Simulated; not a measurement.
# AlH3 (singlet): PBE, r2SCAN, PBE0, B3LYP, wB97M-V, B2PLYP, RPA-PBE over vertical spin and charge gaps, aug-cc-pVDZ

How well do these functionals follow the top wave-function level for AlH3 (singlet) over vertical spin and charge gaps?

Computed with an electronic-structure code, Gaussian basis. Level: aug-cc-pVDZ, all electrons in the functionals, frozen cores in the correlation of double hybrids and RPA.

Plan: PBE, r2SCAN, PBE0, B3LYP, wB97M-V, B2PLYP, RPA-PBE, at charge 0, singlet; charge -1, doublet; charge 0, triplet; charge 1, doublet.

6 further runs of the same task are left out: 2 for a known fault of the program, 4 set aside as unsound or not needed.

### Step 1. The geometry

The geometry is a PBE0/def2-TZVP stationary point (not a proven minimum).

4 atoms, charge 0, spin multiplicity 1.

Atoms are counted from 1 here; the program's logs count them from 0.

Bond lengths: Al1–H2 1.586 Å, Al1–H3 1.586 Å, Al1–H4 1.586 Å. Angles: H2–Al1–H3 120.0°, H2–Al1–H4 120.0°, H3–Al1–H4 120.0°.

No dispersion term is added; wB97M-V holds VV10 nonlocal correlation. B3LYP takes the VWN-RPA correlation.

The geometry shown and the zero of energy belong to the point charge 0, singlet. The yardstick, FCI, and other wave-function levels (R restricted, U unrestricted, valence and pair active spaces) come from earlier runs.

### Step 2. PBE, charge 0, singlet

Contents of in.yaml:

```yaml
crystal:
  periodic: [false, false, false]
  atoms:
    - {symbol: Al, position_ang: [0.000000, 0.000000, 0.000000]}
    - {symbol: H, position_ang: [1.585776, 0.015051, -0.000083]}
    - {symbol: H, position_ang: [-0.805923, 1.365794, -0.002790]}
    - {symbol: H, position_ang: [-0.779853, -1.380845, 0.002873]}
basis:
  gaussian: {orbitals: aug-cc-pVDZ}
hamiltonian: {xc: {name: PBE}}
output: {orbitals: {seedname: orbitals}}
```

On the command line:

```
$ dft run in.yaml --threads 1 --pin off --events-out ev --progress --plain --max-ram 4096MiB --backend cpu
```

Standard output:

```text
Functional definition: PBE
  name "PBE"
  cite "Perdew, Burke & Ernzerhof, Phys. Rev. Lett. 77, 3865 (1996) doi:10.1103/PhysRevLett.77.3865"
  parent pbe
  parameter kappa = 0.804
  parameter beta = 0.06672455060314922
  exchange = pbe_x(kappa = kappa, mu = beta*pi^2/3)
  correlation = pbe_c(beta = beta)
526 factors; their error is unknown
mean field evaluation 1: about -6639.4844 eV, gradient 1.6e1 eV
mean field evaluation 2: about -6640.3961 eV, gradient 7.0e0 eV
mean field evaluation 4: about -6640.6406 eV, gradient 7.9e-2 eV
mean field evaluation 8: about -6640.6193 eV, gradient 1.7e-4 eV
mean field -6640.61926079 eV, -244.0382566605 hartree, gradient 2.0e-5 eV, S^2 0.000000; 0 other end points of the search recorded, 0 dependent functions left out
reference -6640.61930450 eV, -244.0382582670 hartree; 8, 8 occupied and 46, 46 virtual orbitals, 526 factors
Total energy: -6640.61930450 eV, -244.0382582670 hartree
```

Run time: 0.49 s. Hardware: 1 thread of AMD EPYC 7R13, shared host.

### Step 3. PBE, charge -1, doublet

in.yaml: that of step 2 with these lines changed.

```diff
@@ -9,2 +9,4 @@
   gaussian: {orbitals: aug-cc-pVDZ}
+total_charge: -1
+magnetization: {spin_polarized: true, initial_magnetization: 1}
 hamiltonian: {xc: {name: PBE}}
```

The command is unchanged.

Standard output, shortened:

```text
Functional definition: PBE
  name "PBE"
  cite "Perdew, Burke & Ernzerhof, Phys. Rev. Lett. 77, 3865 (1996) doi:10.1103/PhysRevLett.77.3865"
  parent pbe
[...]
526 factors; their error is unknown
[...]
mean field -6641.03694340 eV, -244.0536062135 hartree, gradient 5.6e-6 eV, S^2 0.752712; 11 other end points of the search recorded, 0 dependent functions left out
reference -6641.03699961 eV, -244.0536082789 hartree; 9, 8 occupied and 45, 46 virtual orbitals, 526 factors
Total energy: -6641.03699961 eV, -244.0536082789 hartree
```

It took 6.5 s on 1 thread of AMD EPYC 7R13, shared host.

From the report: ⟨S²⟩ of the determinant 0.753 (pure doublet: 0.75).

From charge 0, singlet: -9.6 kcal/mol.

### Step 4. PBE, charge 0, triplet

in.yaml: that of step 3 with these lines changed.

```diff
@@ -9,4 +9,3 @@
   gaussian: {orbitals: aug-cc-pVDZ}
-total_charge: -1
-magnetization: {spin_polarized: true, initial_magnetization: 1}
+magnetization: {spin_polarized: true, initial_magnetization: 2}
 hamiltonian: {xc: {name: PBE}}
```

Same command.

Standard output, shortened:

```text
Functional definition: PBE
  name "PBE"
  cite "Perdew, Burke & Ernzerhof, Phys. Rev. Lett. 77, 3865 (1996) doi:10.1103/PhysRevLett.77.3865"
  parent pbe
[...]
526 factors; their error is unknown
[...]
mean field -6636.11158499 eV, -243.8726026304 hartree, gradient 1.4e-5 eV, S^2 2.002973; 7 other end points of the search recorded, 0 dependent functions left out
reference -6636.11167313 eV, -243.8726058695 hartree; 9, 7 occupied and 45, 47 virtual orbitals, 526 factors
Total energy: -6636.11167313 eV, -243.8726058695 hartree
```

It took 4.6 s on 1 thread of AMD EPYC 7R13, shared host.

From the report: ⟨S²⟩ of the determinant 2.003 (pure triplet: 2.00).

From charge 0, singlet: +103.9 kcal/mol.

### Step 5. PBE, charge 1, doublet

in.yaml: that of step 4 with these lines changed.

```diff
@@ -9,3 +9,4 @@
   gaussian: {orbitals: aug-cc-pVDZ}
-magnetization: {spin_polarized: true, initial_magnetization: 2}
+total_charge: 1
+magnetization: {spin_polarized: true, initial_magnetization: 1}
 hamiltonian: {xc: {name: PBE}}
```

Launched as before.

Standard output, shortened:

```text
Functional definition: PBE
  name "PBE"
  cite "Perdew, Burke & Ernzerhof, Phys. Rev. Lett. 77, 3865 (1996) doi:10.1103/PhysRevLett.77.3865"
  parent pbe
[...]
526 factors; their error is unknown
[...]
mean field -6629.71247521 eV, -243.6374396836 hartree, gradient 2.1e-5 eV, S^2 0.756480; 5 other end points of the search recorded, 0 dependent functions left out
reference -6629.71250487 eV, -243.6374407733 hartree; 8, 7 occupied and 46, 47 virtual orbitals, 526 factors
Total energy: -6629.71250487 eV, -243.6374407733 hartree
```

It took 3.1 s on 1 thread of AMD EPYC 7R13, shared host.

From the report: ⟨S²⟩ of the determinant 0.756 (pure doublet: 0.75).

From charge 0, singlet: +251.5 kcal/mol.

### Step 6. r2SCAN, charge 0, singlet

in.yaml: that of step 5 with these lines changed.

```diff
@@ -9,5 +9,3 @@
   gaussian: {orbitals: aug-cc-pVDZ}
-total_charge: 1
-magnetization: {spin_polarized: true, initial_magnetization: 1}
-hamiltonian: {xc: {name: PBE}}
-output: {orbitals: {seedname: orbitals}}
+hamiltonian: {xc: {name: r2SCAN}}
+output: {forces: true}
```

Same command.

Standard output, shortened:

```text
Functional definition: r2SCAN
  name "r2SCAN"
  cite "Furness, Kaplan, Ning, Perdew & Sun, J. Phys. Chem. Lett. 11, 8208 (2020) doi:10.1021/acs.jpclett.0c02405"
  cite "Furness, Kaplan, Ning, Perdew & Sun, J. Phys. Chem. Lett. 11, 9248 (2020) doi:10.1021/acs.jpclett.0c03077"
  parent r2scan
[...]
526 factors; their error is unknown
[...]
Total energy: -6643.83282991 eV, -244.1563531475 hartree
Atom 0 at     0.000000     0.000000     0.000000 Å, force     0.000108     0.000001    -0.000000 eV/Å
Atom 1 at     1.585776     0.015051    -0.000083 Å, force     0.083562     0.000793    -0.000004 eV/Å
Atom 2 at    -0.805923     1.365794    -0.002790 Å, force    -0.042522     0.071987    -0.000147 eV/Å
Atom 3 at    -0.779853    -1.380845     0.002873 Å, force    -0.041148    -0.072781     0.000151 eV/Å
Dipole moment:     0.000000     0.000000    -0.000000 e Å
```

Run time: 1.2 s. Hardware: 1 thread of AMD EPYC 7R13, shared host.

### Step 7. r2SCAN, charge -1, doublet

in.yaml: that of step 6 with these lines changed.

```diff
@@ -9,2 +9,4 @@
   gaussian: {orbitals: aug-cc-pVDZ}
+total_charge: -1
+magnetization: {spin_polarized: true, initial_magnetization: 1}
 hamiltonian: {xc: {name: r2SCAN}}
```

Launched as before.

Standard output:

```text
Functional definition: r2SCAN
  name "r2SCAN"
  cite "Furness, Kaplan, Ning, Perdew & Sun, J. Phys. Chem. Lett. 11, 8208 (2020) doi:10.1021/acs.jpclett.0c02405"
  cite "Furness, Kaplan, Ning, Perdew & Sun, J. Phys. Chem. Lett. 11, 9248 (2020) doi:10.1021/acs.jpclett.0c03077"
  parent r2scan
  parameter k0 = 0.174
  parameter k1 = 0.065
  parameter a1 = 4.9479
  exchange = r2scan_x(k0 = k0, k1 = k1, a1 = a1)
  correlation = r2scan_c
526 factors; their error is unknown
mean field evaluation 1: about -6643.8063 eV, gradient 7.2e0 eV
mean field evaluation 2: about -6644.1990 eV, gradient 3.1e0 eV
mean field evaluation 4: about -6644.2876 eV, gradient 1.5e-1 eV
mean field evaluation 8: about -6644.2654 eV, gradient 7.6e-3 eV
mean field evaluation 16: about -6642.8183 eV, gradient 3.5e0 eV
mean field evaluation 32: about -6643.1516 eV, gradient 5.1e-5 eV
mean field -6644.26542215 eV, -244.1722506191 hartree, gradient 6.1e-5 eV, S^2 0.756681; 8 other end points of the search recorded, 0 dependent functions left out
the calculation of the forces begins
reference -6644.26550368 eV, -244.1722536152 hartree; 9, 8 occupied and 45, 46 virtual orbitals, 526 factors
Total energy: -6644.26550368 eV, -244.1722536152 hartree
Atom 0 at     0.000000     0.000000     0.000000 Å, force     0.000101     0.000001    -0.000000 eV/Å
Atom 1 at     1.585776     0.015051    -0.000083 Å, force     0.395037     0.003749    -0.000021 eV/Å
Atom 2 at    -0.805923     1.365794    -0.002790 Å, force    -0.200818     0.340368    -0.000695 eV/Å
Atom 3 at    -0.779853    -1.380845     0.002873 Å, force    -0.194321    -0.344119     0.000716 eV/Å
Dipole moment:     0.000072     0.000001    -0.000000 e Å
```

It took 9 s on 1 thread of AMD EPYC 7R13, shared host.

From the report: ⟨S²⟩ of the determinant 0.757 (pure doublet: 0.75).

From charge 0, singlet: -10.0 kcal/mol.

### Step 8. r2SCAN, charge 0, triplet

in.yaml: that of step 7 with these lines changed.

```diff
@@ -9,5 +9,3 @@
   gaussian: {orbitals: aug-cc-pVDZ}
-total_charge: -1
-magnetization: {spin_polarized: true, initial_magnetization: 1}
+magnetization: {spin_polarized: true, initial_magnetization: 2}
 hamiltonian: {xc: {name: r2SCAN}}
-output: {forces: true}
```

The command is unchanged.

Standard output, shortened:

```text
Functional definition: r2SCAN
  name "r2SCAN"
  cite "Furness, Kaplan, Ning, Perdew & Sun, J. Phys. Chem. Lett. 11, 8208 (2020) doi:10.1021/acs.jpclett.0c02405"
  cite "Furness, Kaplan, Ning, Perdew & Sun, J. Phys. Chem. Lett. 11, 9248 (2020) doi:10.1021/acs.jpclett.0c03077"
  parent r2scan
[...]
526 factors; their error is unknown
[...]
mean field -6639.24442396 eV, -243.9877323388 hartree, gradient 1.3e-5 eV, S^2 2.008059; 6 other end points of the search recorded, 0 dependent functions left out
reference -6639.24445413 eV, -243.9877334479 hartree; 9, 7 occupied and 45, 47 virtual orbitals, 526 factors
Total energy: -6639.24445413 eV, -243.9877334479 hartree
```

Run time: 8.5 s. Hardware: 1 thread of AMD EPYC 7R13, shared host.

From the report: ⟨S²⟩ of the determinant 2.008 (pure triplet: 2.00).

From charge 0, singlet: +105.8 kcal/mol.

### Step 9. r2SCAN, charge 1, doublet

in.yaml: that of step 8 with these lines changed.

```diff
@@ -9,3 +9,5 @@
   gaussian: {orbitals: aug-cc-pVDZ}
-magnetization: {spin_polarized: true, initial_magnetization: 2}
+total_charge: 1
+magnetization: {spin_polarized: true, initial_magnetization: 1}
 hamiltonian: {xc: {name: r2SCAN}}
+output: {forces: true}
```

Same command.

Standard output:

```text
Functional definition: r2SCAN
  name "r2SCAN"
  cite "Furness, Kaplan, Ning, Perdew & Sun, J. Phys. Chem. Lett. 11, 8208 (2020) doi:10.1021/acs.jpclett.0c02405"
  cite "Furness, Kaplan, Ning, Perdew & Sun, J. Phys. Chem. Lett. 11, 9248 (2020) doi:10.1021/acs.jpclett.0c03077"
  parent r2scan
  parameter k0 = 0.174
  parameter k1 = 0.065
  parameter a1 = 4.9479
  exchange = r2scan_x(k0 = k0, k1 = k1, a1 = a1)
  correlation = r2scan_c
526 factors; their error is unknown
mean field evaluation 1: about -6632.1980 eV, gradient 8.1e0 eV
mean field evaluation 2: about -6631.2531 eV, gradient 1.1e1 eV
mean field evaluation 4: about -6632.8103 eV, gradient 1.8e0 eV
mean field evaluation 8: about -6632.8103 eV, gradient 1.8e0 eV
mean field evaluation 16: about -6632.8380 eV, gradient 7.6e-5 eV
mean field evaluation 32: about -6632.7700 eV, gradient 7.7e-6 eV
mean field -6632.83803390 eV, -243.7523018469 hartree, gradient 5.5e-6 eV, S^2 0.765960; 5 other end points of the search recorded, 0 dependent functions left out
the calculation of the forces begins
reference -6632.83804350 eV, -243.7523021994 hartree; 8, 7 occupied and 46, 47 virtual orbitals, 526 factors
Total energy: -6632.83804350 eV, -243.7523021994 hartree
Atom 0 at     0.000000     0.000000     0.000000 Å, force    -2.512348    -0.023846     0.000131 eV/Å
Atom 1 at     1.585776     0.015051    -0.000083 Å, force     1.611691     0.015297    -0.000084 eV/Å
Atom 2 at    -0.805923     1.365794    -0.002790 Å, force     0.443465     0.727437    -0.001515 eV/Å
Atom 3 at    -0.779853    -1.380845     0.002873 Å, force     0.457193    -0.718889     0.001467 eV/Å
Dipole moment:     0.274731     0.002608    -0.000014 e Å
```

Run time: 6.5 s. Hardware: 1 thread of AMD EPYC 7R13, shared host.

From the report: ⟨S²⟩ of the determinant 0.766 (pure doublet: 0.75).

From charge 0, singlet: +253.5 kcal/mol.

### Step 10. PBE0, charge 0, singlet

in.yaml: that of step 9 with these lines changed.

```diff
@@ -9,5 +9,3 @@
   gaussian: {orbitals: aug-cc-pVDZ}
-total_charge: 1
-magnetization: {spin_polarized: true, initial_magnetization: 1}
-hamiltonian: {xc: {name: r2SCAN}}
-output: {forces: true}
+hamiltonian: {xc: {name: PBE0}}
+output: {forces: true, orbitals: {seedname: orbitals}}
```

Same command.

Standard output, shortened:

```text
Functional definition: PBE0
  name "PBE0"
  cite "Adamo & Barone, J. Chem. Phys. 110, 6158 (1999) doi:10.1063/1.478522"
  cite "Perdew, Burke & Ernzerhof, Phys. Rev. Lett. 77, 3865 (1996) doi:10.1103/PhysRevLett.77.3865"
  parent pbe
[...]
522 factors; integrals over basis functions are off by at most 5.6e-4 eV
[...]
Total energy: -6641.44593747 eV, -244.0686364682 hartree
Atom 0 at     0.000000     0.000000     0.000000 Å, force     0.000008     0.000000    -0.000000 eV/Å
Atom 1 at     1.585776     0.015051    -0.000083 Å, force     0.110083     0.001045    -0.000006 eV/Å
Atom 2 at    -0.805923     1.365794    -0.002790 Å, force    -0.055950     0.094788    -0.000194 eV/Å
Atom 3 at    -0.779853    -1.380845     0.002873 Å, force    -0.054141    -0.095833     0.000199 eV/Å
Dipole moment:    -0.000000    -0.000000     0.000000 e Å
```

Run time: 0.95 s. Hardware: 1 thread of AMD EPYC 7R13, shared host.

### Step 11. PBE0, charge -1, doublet

in.yaml: that of step 10 with these lines changed.

```diff
@@ -9,2 +9,4 @@
   gaussian: {orbitals: aug-cc-pVDZ}
+total_charge: -1
+magnetization: {spin_polarized: true, initial_magnetization: 1}
 hamiltonian: {xc: {name: PBE0}}
```

The command is unchanged.

Standard output:

```text
Functional definition: PBE0
  name "PBE0"
  cite "Adamo & Barone, J. Chem. Phys. 110, 6158 (1999) doi:10.1063/1.478522"
  cite "Perdew, Burke & Ernzerhof, Phys. Rev. Lett. 77, 3865 (1996) doi:10.1103/PhysRevLett.77.3865"
  parent pbe
  parameter a = 0.25
  parameter kappa = 0.804
  parameter beta = 0.06672455060314922
  exchange = (1 - a)*pbe_x(kappa = kappa, mu = beta*pi^2/3) + a*exact_x
  correlation = pbe_c(beta = beta)
522 factors; integrals over basis functions are off by at most 5.6e-4 eV
mean field evaluation 1: about -6641.5376 eV, gradient 5.5e0 eV
mean field evaluation 2: about -6641.7511 eV, gradient 2.0e0 eV
mean field evaluation 4: about -6641.7819 eV, gradient 3.9e-1 eV
mean field evaluation 8: about -6641.7901 eV, gradient 2.8e-2 eV
mean field evaluation 16: about -6641.7902 eV, gradient 3.4e-5 eV
mean field evaluation 32: about -6640.8397 eV, gradient 1.5e-5 eV
mean field -6641.79016758 eV, -244.0812866913 hartree, gradient 3.4e-5 eV, S^2 0.753438; 8 other end points of the search recorded, 0 dependent functions left out
the calculation of the forces begins
reference -6641.79021146 eV, -244.0812883039 hartree; 9, 8 occupied and 45, 46 virtual orbitals, 522 factors
Total energy: -6641.79021146 eV, -244.0812883039 hartree
Atom 0 at     0.000000     0.000000     0.000000 Å, force     0.000021     0.000000    -0.000000 eV/Å
Atom 1 at     1.585776     0.015051    -0.000083 Å, force     0.398724     0.003784    -0.000021 eV/Å
Atom 2 at    -0.805923     1.365794    -0.002790 Å, force    -0.202650     0.343395    -0.000701 eV/Å
Atom 3 at    -0.779853    -1.380845     0.002873 Å, force    -0.196095    -0.347180     0.000722 eV/Å
Dipole moment:    -0.000002    -0.000000     0.000000 e Å
```

Run time: 5.5 s. Hardware: 1 thread of AMD EPYC 7R13, shared host.

From the report: ⟨S²⟩ of the determinant 0.753 (pure doublet: 0.75).

From charge 0, singlet: -7.9 kcal/mol.

### Step 12. PBE0, charge 0, triplet

in.yaml: that of step 11 with these lines changed.

```diff
@@ -9,5 +9,4 @@
   gaussian: {orbitals: aug-cc-pVDZ}
-total_charge: -1
-magnetization: {spin_polarized: true, initial_magnetization: 1}
+magnetization: {spin_polarized: true, initial_magnetization: 2}
 hamiltonian: {xc: {name: PBE0}}
-output: {forces: true, orbitals: {seedname: orbitals}}
+output: {orbitals: {seedname: orbitals}}
```

The command is unchanged.

Standard output, shortened:

```text
Functional definition: PBE0
  name "PBE0"
  cite "Adamo & Barone, J. Chem. Phys. 110, 6158 (1999) doi:10.1063/1.478522"
  cite "Perdew, Burke & Ernzerhof, Phys. Rev. Lett. 77, 3865 (1996) doi:10.1103/PhysRevLett.77.3865"
  parent pbe
[...]
546 factors; their error is unknown
[...]
mean field -6636.65030846 eV, -243.8924003526 hartree, gradient 2.4e-6 eV, S^2 2.005478; 4 other end points of the search recorded, 0 dependent functions left out
reference -6636.65036968 eV, -243.8924026026 hartree; 9, 7 occupied and 45, 47 virtual orbitals, 546 factors
Total energy: -6636.65036968 eV, -243.8924026026 hartree
```

Run time: 4.5 s. Hardware: 1 thread of AMD EPYC 7R13, shared host.

From the report: ⟨S²⟩ of the determinant 2.005 (pure triplet: 2.00).

From charge 0, singlet: +110.6 kcal/mol.

The fields below are evaluated on a grid from the run's orbitals.

Frontier orbitals at PBE0/aug-cc-pVDZ (alpha spin), with the share of their density that lies nearest to each atom:

```csv
orbital,energy (eV),lies on
HOMO,-4.26,"Al1 49 %; H2 22 %; H3, H4 about 14 % each"
LUMO,-0.40,"Al1 37 %; H2 26 %; H3, H4 about 18 % each"
```

ELF in a plane through or near 4 of the atoms.

Values, 10 rows by 14 columns:
```
0.00 0.00 0.00 0.00 0.00 0.00 0.00 0.00 0.00 0.00 0.00 0.00 0.00 0.00
0.00 0.00 0.00 0.00 0.00 0.00 0.01 0.02 0.01 0.00 0.00 0.00 0.00 0.00
0.00 0.00 0.00 0.00 0.01 0.27 0.90 0.95 0.70 0.05 0.00 0.00 0.00 0.00
0.00 0.00 0.00 0.00 0.03 0.60 0.99 1.00 0.94 0.15 0.01 0.00 0.00 0.00
0.00 0.00 0.02 0.16 0.30 0.28 0.12 0.13 0.18 0.32 0.26 0.07 0.00 0.00
0.00 0.01 0.48 0.97 1.00 0.93 0.39 0.78 0.16 0.99 0.99 0.86 0.12 0.00
0.00 0.02 0.68 0.99 1.00 1.00 0.58 0.14 0.97 1.00 1.00 0.95 0.19 0.00
0.00 0.00 0.06 0.62 0.88 0.72 0.09 0.02 0.36 0.86 0.82 0.31 0.01 0.00
0.00 0.00 0.00 0.00 0.01 0.00 0.00 0.00 0.00 0.01 0.00 0.00 0.00 0.00
0.00 0.00 0.00 0.00 0.00 0.00 0.00 0.00 0.00 0.00 0.00 0.00 0.00 0.00
```
The map spans 7.9 Å across and 8.4 Å up, centred on the molecule. Atoms in the plane (x, y in Å): Al1 (0.0, 0.0), H2 (0.0, 1.6), H3 (-1.4, -0.8), H4 (1.4, -0.8).

On the surface of density 0.002 e/bohr³ the electrostatic potential runs from -0.23 to 1.86 V.

The spin density lies nearest to H2 42 %; Al1 28 %; H3, H4 about 15 % each.

(Part 1 of 3 ends here.)
